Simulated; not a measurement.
**PH4+ (singlet): one geometry, many settings at distance P1–H3 = 3.011 Å**

Aim: run PH4+ (singlet) at one geometry under a spread of methods and options, and see what each costs and gives.

Computed with an electronic-structure code, Gaussian basis. Level: the settings change from run to run.

12 further runs of the same task are left out: 10 that didn't finish, 2 set aside as unsound or not needed.

### Step 1. What is computed

The geometry derives from a PBE0/def2-TZVP stationary point (not a proven minimum). One bond is set to the value named and the two fragments are kept rigid.

5 atoms, charge 1, spin multiplicity 1.

Atoms are counted from 1 here; the program's logs count them from 0.

Bond lengths: P1–H2 1.401 Å, P1–H4 1.401 Å, P1–H5 1.401 Å. Angles: H2–P1–H4 109.5°, H2–P1–H5 109.5°, H4–P1–H5 109.5°.

### Step 2. CASCI(4,7)/6-31G

in.yaml reads:

```yaml
crystal:
  periodic: [false, false, false]
  atoms:
    - {symbol: P, position_ang: [0.026848, 0.026689, -0.026776]}
    - {symbol: H, position_ang: [0.834021, 0.836972, 0.781725]}
    - {symbol: H, position_ang: [-1.716553, -1.706391, 1.711933]}
    - {symbol: H, position_ang: [-0.779475, 0.833707, -0.839380]}
    - {symbol: H, position_ang: [0.836977, -0.784434, -0.831468]}
basis:
  gaussian: {orbitals: 6-31G}
total_charge: 1
correlation: {active_space: {window: {electrons: 4, orbitals: 7}, fixed_orbitals: true, states: [{multiplicity: 1, weights: [0.5, 1]}, {multiplicity: 3, weights: [1]}], root: 1}}
```

Launch:

```bash
> dft run in.yaml --threads 1 --pin off --events-out ev --progress --plain --max-ram 2393MiB
```

Standard output:

```text
Functional definition: HF
  name "HF"
  cite "Fock, Z. Phys. 61, 126 (1930) doi:10.1007/BF01340294"
  parent pbe
  exchange = exact_x
  correlation = 0
438 factors; integrals over basis functions are off by at most 7.7e-8 eV
mean field evaluation 1: about -9317.6920 eV, gradient 1.6e1 eV
mean field evaluation 2: about -9317.6948 eV, gradient 1.6e1 eV
mean field evaluation 4: about -9319.9841 eV, gradient 1.7e0 eV
mean field evaluation 8: about -9320.0065 eV, gradient 5.4e-6 eV
mean field evaluation 16: about -9319.4361 eV, gradient 6.9e0 eV
mean field -9320.00648018 eV, -342.5039208194 hartree, gradient 1.5e-6 eV, S^2 0.000000; 1 other end points of the search recorded, 0 dependent functions left out
reference -9320.00648018 eV, -342.5039208194 hartree; 9, 9 occupied and 12, 12 virtual orbitals, 438 factors
state -9322.14968392 eV, -342.5826821042 hartree
state -9317.09629226 eV, -342.3969733858 hartree
state -9321.69670845 eV, -342.5660355627 hartree
WARN: the results are in doubt because the space or a class takes a part of the degenerate orbitals at -21.5542 eV
Total energy: -9317.09629226 eV, -342.3969733858 hartree
In doubt: the space or a class takes a part of the degenerate orbitals at -21.5542 eV
```

Run time: 0.18 s. Hardware: 1 thread of Arm Neoverse V1, shared host.

From the report: 261 determinants; active occupations (of the averaged states) 1.99, 1.38, 0.62, 0.01, 0.00, 0.00, 0.00. The program marks this result as in doubt; its last lines say why.

### Step 3. BCCD(T) on RHF/cc-pVDZ

in.yaml, as its differences from that of step 2:

```diff
@@ -9,4 +9,5 @@
 basis:
-  gaussian: {orbitals: 6-31G}
+  gaussian: {orbitals: cc-pVDZ}
 total_charge: 1
-correlation: {active_space: {window: {electrons: 4, orbitals: 7}, fixed_orbitals: true, states: [{multiplicity: 1, weights: [0.5, 1]}, {multiplicity: 3, weights: [1]}], root: 1}}
+magnetization: {spin_polarized: false}
+correlation: {method: bccd_t, electrons: valence}
```

The command is unchanged.

Standard output:

```text
Functional definition: HF
  name "HF"
  cite "Fock, Z. Phys. 61, 126 (1930) doi:10.1007/BF01340294"
  parent pbe
  exchange = exact_x
  correlation = 0
366 factors; integrals over basis functions are off by at most 1.3e-3 eV
mean field evaluation 1: about -9319.3462 eV, gradient 1.7e1 eV
mean field evaluation 2: about -9319.3473 eV, gradient 1.7e1 eV
mean field evaluation 4: about -9321.9461 eV, gradient 2.4e0 eV
mean field evaluation 8: about -9321.9885 eV, gradient 6.4e-6 eV
mean field evaluation 16: about -9321.9899 eV, gradient 3.9e-2 eV
mean field evaluation 32: about -9321.2150 eV, gradient 9.4e0 eV
mean field evaluation 64: about -9317.1379 eV, gradient 9.9e0 eV
mean field evaluation 96: about -9318.7376 eV, gradient 7.1e-1 eV
mean field -9321.98850425 eV, -342.5767588605 hartree, gradient 1.1e-6 eV, S^2 0.000000; 1 other end points of the search recorded, 0 dependent functions left out; unrestricted orbitals would lower it
unrestricted determinant -9324.15797901 eV, -342.6564855873 hartree, S^2 0.9452
5 core orbitals not correlated: weight in the atoms' cores, before any rotation towards them, 1.000 or more for the frozen orbitals, at most 0.000 for the correlated occupied ones
reference -9321.98850425 eV, -342.5767588605 hartree; 4, 4 occupied and 29, 29 virtual orbitals, 366 factors
second order -4.31627121 eV of doubles, -0.00000000 eV of singles
cycle   1  -4.74891880 eV  change   -9.9e-1 eV  update   1.2e-1
cycle   2  -5.15721318 eV  change   -4.1e-1 eV  update   7.8e-2
cycle   3  -5.35337425 eV  change   -2.0e-1 eV  update   5.6e-2
cycle   4  -5.72192825 eV  change   -3.7e-1 eV  update   4.0e-2
cycle   5  -5.74142257 eV  change   -1.9e-2 eV  update   9.2e-3
cycle   6  -5.71662774 eV  change    2.5e-2 eV  update   2.9e-3
cycle   7  -5.72517804 eV  change   -8.6e-3 eV  update   2.1e-3
cycle   8  -5.72724442 eV  change   -2.1e-3 eV  update   4.3e-4
cycle   9  -5.72649375 eV  change    7.5e-4 eV  update   2.3e-4
cycle  10  -5.72627346 eV  change    2.2e-4 eV  update   6.9e-5
cycle  11  -5.72629664 eV  change   -2.3e-5 eV  update   1.5e-5
cycle  12  -5.72630749 eV  change   -1.1e-5 eV  update   4.4e-6
cycle  13  -5.72630866 eV  change   -1.2e-6 eV  update   1.2e-6
cycle  14  -5.72630595 eV  change    2.7e-6 eV  update   7.3e-7
perturbative correction -0.29292467 eV, -0.0107647831 hartree
WARN: these amplitudes may be one of several solutions (largest doubles amplitude 0.49, level shift 3.06 eV)
Total energy: -9328.00773487 eV, -342.7979615058 hartree
```

It took 1.1 s on 1 thread of Arm Neoverse V1, shared host.

From the report: correlation -6.0192 eV; largest double amplitude 0.49. The report flags that the cluster equations may have other roots.

### Step 4. CASSCF(2,3)/6-31G

in.yaml, as its differences from that of step 3:

```diff
@@ -9,5 +9,5 @@
 basis:
-  gaussian: {orbitals: cc-pVDZ}
+  gaussian: {orbitals: 6-31G}
 total_charge: 1
-magnetization: {spin_polarized: false}
-correlation: {method: bccd_t, electrons: valence}
+correlation: {active_space: {window: {electrons: 2, orbitals: 3}}}
+output: {forces: true}
```

The command is unchanged.

Standard output:

```text
Functional definition: HF
  name "HF"
  cite "Fock, Z. Phys. 61, 126 (1930) doi:10.1007/BF01340294"
  parent pbe
  exchange = exact_x
  correlation = 0
268 factors; integrals over basis functions are off by at most 2.3e-4 eV
mean field evaluation 1: about -9317.6920 eV, gradient 1.6e1 eV
mean field evaluation 2: about -9317.6947 eV, gradient 1.6e1 eV
mean field evaluation 4: about -9319.9840 eV, gradient 1.7e0 eV
mean field evaluation 8: about -9320.0064 eV, gradient 5.3e-6 eV
mean field evaluation 16: about -9319.4370 eV, gradient 6.9e0 eV
mean field -9320.00639655 eV, -342.5039177461 hartree, gradient 1.5e-6 eV, S^2 0.000000; 1 other end points of the search recorded, 0 dependent functions left out
reference -9320.00639655 eV, -342.5039177461 hartree; 9, 9 occupied and 12, 12 virtual orbitals, 268 factors
state -9322.26884074 eV, -342.5870610363 hartree
the calculation of the forces begins
WARN: the results are in doubt because the forces break the atoms' symmetry
Total energy: -9322.26884074 eV, -342.5870610363 hartree
Atom 0 at     0.026848     0.026689    -0.026776 Å, force     0.047764     0.049893    -0.050043 eV/Å
Atom 1 at     0.834021     0.836972     0.781725 Å, force    -0.115246    -0.115614     0.242169 eV/Å
Atom 2 at    -1.716553    -1.706391     1.711933 Å, force     0.425375     0.422753    -0.424126 eV/Å
Atom 3 at    -0.779475     0.833707    -0.839380 Å, force    -0.242886    -0.115234     0.115376 eV/Å
Atom 4 at     0.836977    -0.784434    -0.831468 Å, force    -0.115007    -0.241798     0.116624 eV/Å
Dipole moment:     0.052116     0.051866    -0.052035 e Å
In doubt: the forces break the atoms' symmetry
```

Wall time 0.51 s (1 thread of Arm Neoverse V1, shared host).

From the report: 9 determinants; active occupations 1.46, 0.54, 0.00. Mind the lines of doubt at the end of the log.

### Step 5. BCCD on UHF/6-31++G**

in.yaml, as its differences from that of step 4:

```diff
@@ -9,5 +9,8 @@
 basis:
-  gaussian: {orbitals: 6-31G}
+  gaussian: {orbitals: "6-31++G**"}
 total_charge: 1
-correlation: {active_space: {window: {electrons: 2, orbitals: 3}}}
+magnetization: {spin_polarized: true, initial_magnetization: 0}
+correlation: {method: bccd, electrons: valence}
+accuracy: high
+scf: {lower_state_search: off}
 output: {forces: true}
```

Same command.

Standard output:

```text
Functional definition: HF
  name "HF"
  cite "Fock, Z. Phys. 61, 126 (1930) doi:10.1007/BF01340294"
  parent pbe
  exchange = exact_x
  correlation = 0
these checks for a lower state are left out or cut short: starts, cluster_reference, orbital_swaps, neighbouring_geometries, increment
919 factors; integrals over basis functions are off by at most 4.1e-9 eV
mean field evaluation 1: about -9318.6982 eV, gradient 1.3e1 eV
mean field evaluation 2: about -9318.7154 eV, gradient 1.3e1 eV
mean field evaluation 4: about -9321.5112 eV, gradient 1.7e0 eV
mean field evaluation 8: about -9321.5572 eV, gradient 3.2e-2 eV
mean field evaluation 16: about -9322.0146 eV, gradient 2.9e0 eV
mean field -9323.71638668 eV, -342.6402573686 hartree, gradient 1.7e-8 eV, S^2 0.945219; 1 other end points of the search recorded, 0 dependent functions left out
5 core orbitals not correlated: weight in the atoms' cores, before any rotation towards them, 1.000 or more for the frozen orbitals, at most 0.000 for the correlated occupied ones
reference -9323.71638668 eV, -342.6402573686 hartree; 4, 4 occupied and 38, 38 virtual orbitals, 919 factors
second order -2.75065763 eV of doubles, -0.00000000 eV of singles
cycle   1  -3.23211428 eV  change   -4.8e-1 eV  update   4.9e-2
cycle   2  -3.40411642 eV  change   -1.7e-1 eV  update   2.0e-2
cycle   3  -3.41330007 eV  change   -9.2e-3 eV  update   9.5e-3
cycle   4  -3.41443038 eV  change   -1.1e-3 eV  update   7.2e-3
cycle   5  -3.41935683 eV  change   -4.9e-3 eV  update   6.3e-3
cycle   6  -3.43234805 eV  change   -1.3e-2 eV  update   5.4e-3
cycle   7  -3.45572785 eV  change   -2.3e-2 eV  update   3.9e-3
cycle   8  -3.45742594 eV  change   -1.7e-3 eV  update   4.1e-3
cycle   9  -3.45823862 eV  change   -8.1e-4 eV  update   4.8e-3
cycle  10  -3.45298826 eV  change    5.3e-3 eV  update   2.8e-3
cycle  11  -3.45365553 eV  change   -6.7e-4 eV  update   5.9e-4
cycle  12  -3.45190340 eV  change    1.8e-3 eV  update   4.4e-4
cycle  13  -3.45195072 eV  change   -4.7e-5 eV  update   1.3e-4
cycle  14  -3.45210285 eV  change   -1.5e-4 eV  update   5.2e-5
cycle  15  -3.45212015 eV  change   -1.7e-5 eV  update   7.3e-6
cycle  16  -3.45210869 eV  change    1.1e-5 eV  update   4.2e-6
cycle  17  -3.45210968 eV  change   -9.9e-7 eV  update   8.6e-7
cycle  18  -3.45210930 eV  change    3.7e-7 eV  update   3.4e-7
cycle  19  -3.45210924 eV  change    6.4e-8 eV  update   1.1e-7
cycle  20  -3.45210916 eV  change    7.6e-8 eV  update   5.8e-8
cycle  21  -3.45210918 eV  change   -1.6e-8 eV  update   3.7e-8
cycle  22  -3.45210919 eV  change   -1.3e-8 eV  update   5.2e-8
cycle  23  -3.45210899 eV  change    2.0e-7 eV  update   1.1e-7
cycle  24  -3.45210894 eV  change    4.5e-8 eV  update   7.6e-8
cycle  25  -3.45210895 eV  change   -1.0e-8 eV  update   7.0e-8
cycle  26  -3.45210896 eV  change   -1.1e-8 eV  update   7.2e-8
cycle  27  -3.45210896 eV  change    8.0e-9 eV  update   7.4e-8
cycle  28  -3.45210895 eV  change    5.5e-9 eV  update   7.2e-8
cycle  29  -3.45210895 eV  change    1.6e-9 eV  update   7.1e-8
cycle  30  -3.45210896 eV  change   -7.9e-9 eV  update   7.1e-8
cycle  31  -3.45210883 eV  change    1.3e-7 eV  update   7.1e-8
cycle  32  -3.45210874 eV  change    9.0e-8 eV  update   5.5e-8
cycle  33  -3.45210861 eV  change    1.3e-7 eV  update   3.7e-8
cycle  34  -3.45210857 eV  change    4.1e-8 eV  update   1.4e-8
cycle  35  -3.45210856 eV  change    7.5e-9 eV  update   5.1e-9
cycle  36  -3.45210856 eV  change   4.5e-11 eV  update   2.2e-9
cycle  37  -3.45210856 eV  change  -9.8e-10 eV  update  7.4e-10
cycle  38  -3.45210856 eV  change  -3.1e-10 eV  update  2.9e-10
the calculation of the forces begins
Total energy: -9327.16849524 eV, -342.7671200184 hartree
Atom 0 at     0.026848     0.026689    -0.026776 Å, force     0.121621     0.120917    -0.121293 eV/Å
Atom 1 at     0.834021     0.836972     0.781725 Å, force    -0.204428    -0.203976     0.048760 eV/Å
Atom 2 at    -1.716553    -1.706391     1.711933 Å, force     0.336822     0.334828    -0.335915 eV/Å
Atom 3 at    -0.779475     0.833707    -0.839380 Å, force    -0.049311    -0.203662     0.204608 eV/Å
Atom 4 at     0.836977    -0.784434    -0.831468 Å, force    -0.204704    -0.048107     0.203840 eV/Å
Dipole moment:     0.037848     0.037624    -0.037746 e Å
Checks for a lower state left out: starts, cluster_reference, orbital_swaps, neighbouring_geometries, increment
```

Wall time 11 s (1 thread of Arm Neoverse V1, shared host); peak memory 0.29 GiB.

From the report: ⟨S²⟩ of the determinant 0.945 (pure singlet: 0.00); correlation -3.4521 eV; largest double amplitude 0.17. The determinant is far from a pure spin state, so its energy mixes those of several spin states (harmless only where they are near-degenerate, as at dissociation).

### Step 6. CCSDT(Q)/B on RHF/6-31G*

in.yaml, as its differences from that of step 5:

```diff
@@ -9,8 +9,7 @@
 basis:
-  gaussian: {orbitals: "6-31++G**"}
+  gaussian: {orbitals: "6-31G*"}
 total_charge: 1
-magnetization: {spin_polarized: true, initial_magnetization: 0}
-correlation: {method: bccd, electrons: valence}
-accuracy: high
-scf: {lower_state_search: off}
-output: {forces: true}
+magnetization: {spin_polarized: false}
+hamiltonian: {pseudopotentials: {relativity: none}}
+correlation: {method: ccsdt_q_b, electrons: valence}
+scf: {lower_state_search: light}
```

The command is unchanged.

Standard output:

```text
Functional definition: HF
  name "HF"
  cite "Fock, Z. Phys. 61, 126 (1930) doi:10.1007/BF01340294"
  parent pbe
  exchange = exact_x
  correlation = 0
504 factors; integrals over basis functions are off by at most 7.4e-8 eV
mean field evaluation 1: about -9318.7197 eV, gradient 1.7e1 eV
mean field evaluation 2: about -9318.7245 eV, gradient 1.7e1 eV
mean field evaluation 4: about -9321.2864 eV, gradient 2.3e0 eV
mean field evaluation 8: about -9321.3247 eV, gradient 4.1e-6 eV
mean field evaluation 16: about -9321.3215 eV, gradient 3.7e-2 eV
mean field evaluation 32: about -9321.3241 eV, gradient 2.4e-1 eV
mean field -9321.32472647 eV, -342.5523654770 hartree, gradient 9.6e-7 eV, S^2 0.000000; 1 other end points of the search recorded, 0 dependent functions left out; unrestricted orbitals would lower it
unrestricted determinant -9323.48696395 eV, -342.6318262388 hartree, S^2 0.9446
5 core orbitals not correlated: weight in the atoms' cores, before any rotation towards them, 1.000 or more for the frozen orbitals, at most 0.000 for the correlated occupied ones
reference -9321.32472647 eV, -342.5523654770 hartree; 4, 4 occupied and 18, 18 virtual orbitals, 504 factors
second order -3.61957763 eV of doubles, -0.00000000 eV of singles
cycle   1  -3.97884451 eV  change   -8.7e-1 eV  update   1.3e-1
cycle   2  -4.42781367 eV  change   -4.5e-1 eV  update   9.6e-2
cycle   3  -4.68736358 eV  change   -2.6e-1 eV  update   7.7e-2
cycle   4  -4.86098349 eV  change   -1.7e-1 eV  update   6.1e-2
cycle   5  -5.40248234 eV  change   -5.4e-1 eV  update   4.8e-2
cycle   6  -5.35088950 eV  change    5.2e-2 eV  update   1.1e-2
cycle   7  -5.31532326 eV  change    3.6e-2 eV  update   3.0e-3
cycle   8  -5.32881395 eV  change   -1.3e-2 eV  update   4.2e-3
cycle   9  -5.33329317 eV  change   -4.5e-3 eV  update   1.4e-3
cycle  10  -5.33403783 eV  change   -7.4e-4 eV  update   1.2e-4
cycle  11  -5.33362835 eV  change    4.1e-4 eV  update   1.3e-4
cycle  12  -5.33353418 eV  change    9.4e-5 eV  update   2.7e-5
cycle  13  -5.33357082 eV  change   -3.7e-5 eV  update   9.1e-6
cycle  14  -5.33356391 eV  change    6.9e-6 eV  update   1.9e-6
cycle  15  -5.33356454 eV  change   -6.3e-7 eV  update   6.2e-7
cycle  16  -5.33356526 eV  change   -7.2e-7 eV  update   2.4e-7
cycle  17  -5.33356478 eV  change    4.8e-7 eV  update   1.9e-7
cycle  18  -5.33356397 eV  change    8.1e-7 eV  update   1.2e-7
cycle  19  -5.33356387 eV  change    1.0e-7 eV  update   3.2e-8
perturbative correction -0.01928432 eV, -0.0007086857 hartree
WARN: these amplitudes may be one of several solutions (largest doubles amplitude 0.60, level shift 3.14 eV)
Total energy: -9326.67757466 eV, -342.7490790197 hartree
```

Run time: 1.8 s. Hardware: 1 thread of Arm Neoverse V1, shared host.

From the report: correlation -5.3528 eV; T1 0.075; largest double amplitude 0.60. The report flags that the cluster equations may have other roots.

### Step 7. CCSD on UHF/6-31G*

in.yaml reads:

```yaml
crystal:
  periodic: [false, false, false]
  atoms:
    - {symbol: P, position_ang: [0.026848, 0.026689, -0.026776]}
    - {symbol: H, position_ang: [0.834021, 0.836972, 0.781725]}
    - {symbol: H, position_ang: [-1.716553, -1.706391, 1.711933]}
    - {symbol: H, position_ang: [-0.779475, 0.833707, -0.839380]}
    - {symbol: H, position_ang: [0.836977, -0.784434, -0.831468]}
basis:
  gaussian: {orbitals: "6-31G*", point_charges: [{charge: 1.00, position_ang: [5.463, -0.556, -0.205]}]}
total_charge: 1
magnetization: {spin_polarized: true, initial_magnetization: 0}
correlation: {method: ccsd, electrons: outside_noble_gas}
scf: {omitted_lower_state_checks: [cluster_reference]}
output: {forces: true}
```

Launched as before.

Standard output:

```text
Functional definition: HF
  name "HF"
  cite "Fock, Z. Phys. 61, 126 (1930) doi:10.1007/BF01340294"
  parent pbe
  exchange = exact_x
  correlation = 0
these checks for a lower state are left out or cut short: cluster_reference
293 factors; integrals over basis functions are off by at most 5.5e-4 eV
mean field evaluation 1: about -9316.4905 eV, gradient 1.2e1 eV
mean field evaluation 2: about -9316.5124 eV, gradient 1.2e1 eV
mean field evaluation 4: about -9318.8930 eV, gradient 1.5e0 eV
mean field evaluation 8: about -9318.9288 eV, gradient 2.8e-2 eV
mean field evaluation 16: about -9320.8644 eV, gradient 6.9e-1 eV
mean field evaluation 32: about -9320.8671 eV, gradient 1.9e-6 eV
mean field -9320.86708755 eV, -342.5355475570 hartree, gradient 2.0e-6 eV, S^2 0.936293; 5 other end points of the search recorded, 0 dependent functions left out
5 core orbitals not correlated: weight in the atoms' cores, before any rotation towards them, 1.000 or more for the frozen orbitals, at most 0.000 for the correlated occupied ones
reference -9320.86708755 eV, -342.5355475570 hartree; 4, 4 occupied and 18, 18 virtual orbitals, 293 factors
second order -2.26980145 eV of doubles, -0.00000000 eV of singles
cycle   1  -2.72167342 eV  change   -4.5e-1 eV  update   5.3e-2
cycle   2  -2.91422205 eV  change   -1.9e-1 eV  update   2.3e-2
cycle   3  -2.92670160 eV  change   -1.2e-2 eV  update   1.1e-2
cycle   4  -2.93028771 eV  change   -3.6e-3 eV  update   8.0e-3
cycle   5  -2.93708921 eV  change   -6.8e-3 eV  update   6.8e-3
cycle   6  -2.95032125 eV  change   -1.3e-2 eV  update   5.8e-3
cycle   7  -2.97481437 eV  change   -2.4e-2 eV  update   4.1e-3
cycle   8  -2.97852857 eV  change   -3.7e-3 eV  update   1.4e-3
cycle   9  -2.97989217 eV  change   -1.4e-3 eV  update   4.9e-4
cycle  10  -2.98040478 eV  change   -5.1e-4 eV  update   1.9e-4
cycle  11  -2.98049620 eV  change   -9.1e-5 eV  update   8.0e-5
cycle  12  -2.98048899 eV  change    7.2e-6 eV  update   2.7e-5
cycle  13  -2.98048559 eV  change    3.4e-6 eV  update   8.9e-6
cycle  14  -2.98048923 eV  change   -3.6e-6 eV  update   2.6e-6
WARN: the results are in doubt because among natural orbitals full CI differs from the method by -0.086 eV
the calculation of the forces begins
Total energy: -9323.84757678 eV, -342.6450785159 hartree
Atom 0 at     0.026848     0.026689    -0.026776 Å, force    -0.488697    -0.099266     0.157796 eV/Å
Atom 1 at     0.834021     0.836972     0.781725 Å, force    -0.065804    -0.044148     0.180749 eV/Å
Atom 2 at    -1.716553    -1.706391     1.711933 Å, force     0.388206     0.393433    -0.393964 eV/Å
Atom 3 at    -0.779475     0.833707    -0.839380 Å, force    -0.209836    -0.035023     0.023330 eV/Å
Atom 4 at     0.836977    -0.784434    -0.831468 Å, force    -0.083313    -0.165686     0.045593 eV/Å
Dipole moment:    -0.067336     0.026138    -0.010451 e Å
In doubt: among natural orbitals full CI differs from the method by -0.086 eV
Checks for a lower state left out: cluster_reference
```

Wall time 0.72 s (1 thread of Arm Neoverse V1, shared host).

From the report: ⟨S²⟩ of the determinant 0.936 (pure singlet: 0.00); correlation -2.9805 eV; T1 0.037; largest double amplitude 0.23. The determinant is far from a pure spin state, so its energy mixes those of several spin states (harmless only where they are near-degenerate, as at dissociation). The program marks this result as in doubt; its last lines say why.

(Continued in part 2 of 2.)
